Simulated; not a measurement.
Task: CuI (zinc blende, F-43m) is relaxed with DFT-PBE with PAW potentials. What lattice parameters of the conventional cell result?

Result: a = 6.079 Å.

Task: Is it a metal or does it have a gap at this level?

Result: A gap of 1.10 eV, direct.

Measured, for comparison: gap (eV) 3.12 [temperature not stated; as given in arXiv:2211.14644] against 1.10; a (Å) 6.053 [temperature not stated; as given in arXiv:2305.18931] against 6.079. The calculation is for a static lattice.

The cell was relaxed with PBE under the symmetry of its start; phonons on a q-mesh show no instability. The run is not spin-polarised. Spin–orbit coupling is left out wherever it is not named.

Potentials: the later of the program's two PAW sets.
